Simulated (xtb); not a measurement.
# GFN2-xTB run of CS (carbon monosulfide)

Aim: vibrational wavenumbers of CS (carbon monosulfide). 

The results are computed with xtb 6.7.1 later snapshot.

**Experimental background.**

NIST CCCBDB quotes, for the gas: dipole moment 1.98 D.

Huber and Herzberg, Constants of Diatomic Molecules quotes, for the gas: harmonic wavenumber 1285.08 cm⁻¹.

How close the calculation comes is told below.

**1. The system as given**

CS: 2 atoms, total charge 0, spin state singlet. SMILES: `[C-]#[S+]`. The shape was relaxed beforehand at GFN2-xTB.

Bond lengths: C1–S2 1.521 Å.

**2. Vibrational wavenumbers at GFN2-xTB**

Input file start.xyz:

```xyz
2

C      0.00000000     0.00000000     0.00684900
S      0.00000000     0.00000000     1.52809100
```

The run is started by

```sh
$ xtb start.xyz --hess --raman --ptb -c 0 | tee run.log
```

Output:

```text
* xtb version 6.7.1
[...]
          :  # basis functions                  14          :
[...]
          :  # electrons                        10          :
[...]
          :  Hamiltonian                  GFN2-xTB          :
[...]
          :  net charge                          0          :
          :  unpaired electrons                  0          :
[...]
   *** convergence criteria satisfied after 11 iterations ***
[...]
         ::                     SUMMARY                     ::
         :::::::::::::::::::::::::::::::::::::::::::::::::::::
         :: total energy              -5.267995672426 Eh    ::
         :: gradient norm              0.000000510091 Eh/a0 ::
         :: HOMO-LUMO gap              3.395968401830 eV    ::
         ::.................................................::
         :: SCC energy                -5.322701806817 Eh    ::
         :: -> isotropic ES           -0.010091236550 Eh    ::
         :: -> anisotropic ES          0.000123987565 Eh    ::
         :: -> anisotropic XC          0.005450277742 Eh    ::
         :: -> dispersion             -0.000606917495 Eh    ::
         :: repulsion energy           0.054706134392 Eh    ::
         :: add. restraining           0.000000000000 Eh    ::
         :: total charge              -0.000000000000 e     ::
         :::::::::::::::::::::::::::::::::::::::::::::::::::::
[...]
         5        2.0000           -0.4377342             -11.9114 (HOMO)
         6                         -0.3129347              -8.5154 (LUMO)
[...]
     #   Z          covCN         q      C6AA      α(0)
     1   6          0.976    -0.114    39.544    10.560
     2  16          0.976     0.114   134.633    19.625
[...]
     #   Z sym  total        # sym  WBO       # sym  WBO       # sym  WBO
 ---------------------------------------------------------------------------
     1   6      2.820 --     2      2.820
     2  16      2.820 --     1      2.820
 ---------------------------------------------------------------------------
[...]
molecular dipole:
                 x           y           z       tot (Debye)
 q only:        0.000       0.000       0.328
   full:        0.000       0.000       0.592       1.505
molecular quadrupole (traceless):
[...]
         ::                  THERMODYNAMIC                  ::
         :::::::::::::::::::::::::::::::::::::::::::::::::::::
         :: total free energy          -5.285396258981 Eh   ::
         ::.................................................::
         :: total energy               -5.267995672427 Eh   ::
         :: zero point energy           0.003158968262 Eh   ::
         :: G(RRHO) w/o ZPVE           -0.020559554816 Eh   ::
         :: G(RRHO) contrib.           -0.017400586554 Eh   ::
         :::::::::::::::::::::::::::::::::::::::::::::::::::::
[...]
          | TOTAL ENERGY               -5.267995672427 Eh   |
          | TOTAL ENTHALPY             -5.261524203577 Eh   |
          | TOTAL FREE ENERGY          -5.285396258981 Eh   |
          | GRADIENT NORM               0.000000502525 Eh/α |
[...]
```

Standard error:

```text
normal termination of xtb
```

It took 0.09 s on 1 thread of Arm Neoverse N1, shared host.

**3. Outcome**

At GFN2-xTB:

| quantity | value |
| --- | --- |
| total energy | -5.26800 Eh |
| dipole moment | 1.50 D |
| HOMO energy | -11.91 eV |
| LUMO energy | -8.52 eV |
| HOMO–LUMO gap | 3.40 eV |
| dispersion energy | -1.59 kJ/mol |
| mean polarisability (D4 model) | 30.2 bohr³ |
| harmonic wavenumber | 1387 cm⁻¹ |
| zero-point energy | 8.3 kJ/mol |

**Reading.** The one mode is real, so the shape is a minimum at this level. The measured dipole moment is 1.98 D (NIST CCCBDB); the computed value is 0.48 D (24 %) too low. Experiment gives 1285 cm⁻¹ for the harmonic wavenumber (Huber and Herzberg, Constants of Diatomic Molecules), so the computed value is 102 cm⁻¹ (8 %) too high.
